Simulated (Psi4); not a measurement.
# CClF3 (SMILES FC(F)(F)Cl) at TPSSh/def2-SVPD

What is the energy change on altering one bond length of CClF3 at TPSSh/def2-SVPD? 

Program for the calculation: Psi4 1.11.

7 further runs of the same task are left out: 3 that didn't finish, 4 set aside as unsound or not needed.

**What was measured.**

NIST CCCBDB quotes, for the gas: dipole moment 0.5 D.

The results are compared with them further down.

## (1) The system as given

The species is CClF3 (5 atoms), meant as a singlet with charge 0. As SMILES, `FC(F)(F)Cl`. The shape is that of a PBE0-D4/def2-TZVP optimisation.

Bond lengths: F1–C2 1.322 Å, C2–F3 1.322 Å, C2–F4 1.322 Å, C2–Cl5 1.756 Å. Angles: F1–C2–F3 108.7°, F1–C2–F4 108.7°, F1–C2–Cl5 110.2°, F3–C2–F4 108.7°, F3–C2–Cl5 110.2°, F4–C2–Cl5 110.2°.

## (2) The energy at TPSSh/def2-SVPD

File job.inp:

```
memory 1600 MB

molecule {
  F      0.40383447     0.03609377     2.50596581
  C     -0.00415740    -0.15590241     0.04932185
  F     -2.36140177    -0.89686402    -0.31577324
  F      1.53389070    -1.88783640    -0.88533669
  Cl     0.52213133     2.76523624    -1.43241240
  units au
  symmetry c1
  no_reorient
  no_com
}

set globals {
  basis                def2-SVPD
  puream               true
  e_convergence        1e-09
  d_convergence        1e-08
  scf_type             pk
  dft_radial_points    99
  dft_spherical_points 590
}

energy_value, wavefunction = energy("tpssh", return_wfn=True)
oeprop(wavefunction, "MULLIKEN_CHARGES", "LOWDIN_CHARGES", "QUADRUPOLE")
```

On the command line:

```sh
$ psi4 -i job.inp -o job.out -n 1
```

job.out (excerpt; [...] marks lines left out):

```text
[...]
  Running in c1 symmetry.
[...]
  Nuclear repulsion =  251.228625154447599
[...]
  Multiplicity = 1
[...]
  Nalpha       = 25
  Nbeta        = 25
[...]
    Number of basis functions: 116
[...]
   @RKS iter   1:  -797.38321933505540    1.18637e-01   4.35772e-03 ADIIS/DIIS
[...]
   @RKS iter  11:  -797.46279719238510   -1.36424e-12   9.81627e-10 DIIS
[...]
    Orbital Energies [Eh]
    ---------------------
    Doubly Occupied:
       1A   -101.406967     2A    -24.685275     3A    -24.685265
       4A    -24.685253     5A    -10.448989     6A     -9.430707
       7A     -7.187277     8A     -7.175673     9A     -7.175673
      10A     -1.325029    11A     -1.229259    12A     -1.229238
      13A     -0.881516    14A     -0.696212    15A     -0.617594
      16A     -0.617587    17A     -0.584267    18A     -0.485567
      19A     -0.485565    20A     -0.451233    21A     -0.451225
      22A     -0.423098    23A     -0.418191    24A     -0.344662
      25A     -0.344660
[...]
  @RKS Final Energy:  -797.46279719238510
   => Energetics <=
    Nuclear Repulsion Energy =            251.2286251544475988
    One-Electron Energy =               -1602.3950806708005530
    Two-Electron Energy =                 612.4285908204489033
    DFT Exchange-Correlation Energy =     -58.7249324964811237
    Empirical Dispersion Energy =           0.0000000000000000
    VV10 Nonlocal Energy =                  0.0000000000000000
    Total Energy =                       -797.4627971923850964
[...]
 Multipole Moments:
 ------------------------------------------------------------------------------------
     Multipole            Electronic (a.u.)      Nuclear  (a.u.)        Total (a.u.)
 ------------------------------------------------------------------------------------
 L = 1.  Multiply by 2.5417464519 to convert [e a0] to [Debye]
 Dipole X            :         -5.0208832            5.0381988            0.0173156
 Dipole Y            :        -21.2404099           21.3361418            0.0957319
 Dipole Z            :         12.2628976          -12.3113768           -0.0484791
 Magnitude           :                                                    0.1086952
 L = 2.  Multiply by 1.3450342976 to convert [e a0^2] to [Debye ang]
 Quadrupole XX       :       -102.5120251           77.4637543          -25.0482707
 Quadrupole XY       :        -17.4845241           17.6790464            0.1945223
[...]
  Mulliken Charges: (a.u.)
   Center  Symbol    Alpha    Beta     Spin     Total
       1     F     4.68157  4.68157  0.00000 -0.36314
       2     C     2.24922  2.24922  0.00000  1.50155
       3     F     4.68159  4.68159  0.00000 -0.36319
       4     F     4.68158  4.68158  0.00000 -0.36316
       5    CL     8.70603  8.70603  0.00000 -0.41206
   Total alpha = 25.00000, Total beta = 25.00000, Total charge =  0.00000
  Lowdin Charges: (a.u.)
   Center  Symbol    Alpha    Beta     Spin     Total
       1     F     4.54740  4.54740  0.00000 -0.09481
[...]
```

It took 56 s on 1 thread of Intel Xeon Platinum 8375C at 2.90GHz (Ice Lake), shared host; peak memory 0.68 GiB.

## (3) The distorted shape, same level

File cclf3.inp:

```
memory 1600 mb

molecule system {
  0 1
  F
  C 1 r2
  F 2 r3 1 a3
  F 2 r4 1 a4 3 d4
  Cl 2 r5 1 a5 3 d5

  r2 = 1.321717
  r3 = 1.32177
  a3 = 108.70687
  r4 = 1.321754
  a4 = 108.70932
  d4 = -118.17671
  r5 = 3.1599
  a5 = 110.22501
  d5 = 120.90719
  symmetry c1
  no_reorient
  no_com
}

set {
  basis def2-SVPD
  puream true
  e_convergence 1e-09
  d_convergence 1e-08
  scf_type pk
  dft_radial_points 99
  dft_spherical_points 590
}

E, wfn = energy('tpssh', return_wfn=True)
oeprop(wfn, 'MULLIKEN_CHARGES', 'QUADRUPOLE', 'MAYER_INDICES', title='TPSSH')
print_variables()
```

On the command line:

```sh
$ psi4 -n 1 cclf3.inp cclf3.out
```

cclf3.out (excerpt; [...] marks lines left out):

```text
[...]
  Running in c1 symmetry.
[...]
  Nuclear repulsion =  205.325105042498876
[...]
  Multiplicity = 1
[...]
  Nalpha       = 25
  Nbeta        = 25
[...]
    Number of basis functions: 116
[...]
   @RKS iter   1:  -797.07221709108819   -3.31910e-02   5.36599e-03 ADIIS/DIIS
[...]
   @RKS iter  15:  -797.33310803306131   -4.09273e-12   7.28789e-09 DIIS
[...]
  @RKS Final Energy:  -797.33310803306131
   => Energetics <=
    Nuclear Repulsion Energy =            205.3251050424988762
    One-Electron Energy =               -1510.1921440178532521
    Two-Electron Energy =                 566.0503089486742283
    DFT Exchange-Correlation Energy =     -58.5163780063813022
    Empirical Dispersion Energy =           0.0000000000000000
    VV10 Nonlocal Energy =                  0.0000000000000000
    Total Energy =                       -797.3331080330613077
[...]
 Multipole Moments:
 ------------------------------------------------------------------------------------
     Multipole            Electronic (a.u.)      Nuclear  (a.u.)        Total (a.u.)
 ------------------------------------------------------------------------------------
 L = 1.  Multiply by 2.5417464519 to convert [e a0] to [Debye]
 Dipole X            :         -2.2754119            1.1618348           -1.1135771
 Dipole Y            :         -1.3621917            0.6955806           -0.6666111
 Dipole Z            :         -0.9771227            0.4988774           -0.4782453
 Magnitude           :                                                    1.3831641
 L = 2.  Multiply by 1.3450342976 to convert [e a0^2] to [Debye ang]
 Quadrupole XX       :       -379.0611978          352.7985582          -26.2626396
 Quadrupole XY       :       -167.4996114          166.8106485           -0.6889629
[...]
  Mulliken Charges: (a.u.)
   Center  Symbol    Alpha    Beta     Spin     Total
       1     F     4.65935  4.65935  0.00000 -0.31869
       2     C     2.38477  2.38477  0.00000  1.23045
       3     F     4.65936  4.65936  0.00000 -0.31873
       4     F     4.65936  4.65936  0.00000 -0.31872
       5    CL     8.63716  8.63716  0.00000 -0.27432
   Total alpha = 25.00000, Total beta = 25.00000, Total charge = -0.00000
  Mayer Bond Indices:
[...]
```

Run time: 72 s. Hardware: 1 thread of Intel Xeon Platinum 8375C at 2.90GHz (Ice Lake), shared host; peak memory 0.67 GiB.

## (4) Outcome

At TPSSh/def2-SVPD:

| quantity | value |
| --- | --- |
| first shape: total energy | -797.46280 Eh |
| first shape: dipole moment | 0.28 D |
| first shape: HOMO energy | -9.38 eV |
| first shape: LUMO energy | -0.73 eV |
| first shape: HOMO–LUMO gap | 8.65 eV |
| distorted shape: total energy | -797.33311 Eh |
| distorted shape: dipole moment | 3.52 D |
| distorted shape: HOMO energy | -7.91 eV |
| distorted shape: LUMO energy | -6.75 eV |
| distorted shape: HOMO–LUMO gap | 1.16 eV |
| energy change with the C2–Cl5 bond stretched from 1.756 to 3.160 Å | 3.529 eV |

In words: One bond (distorted shape) is far stretched, which a spin-restricted single reference describes badly; a broken-symmetry solution may lie lower. With the C2–Cl5 bond stretched from 1.756 to 3.160 Å the energy rises by 3.53 eV (340 kJ/mol). The first shape isn't relaxed at this level, so the change isn't measured from a minimum. A restricted reference can't describe the breaking bond well at this length. Mulliken charges (first shape) run from -0.41 on Cl5 to +1.50 on C2; in a basis this large or diffuse they mean little. The measured dipole moment is 0.50 D (NIST CCCBDB); the computed value is 0.22 D (45 %) too low.
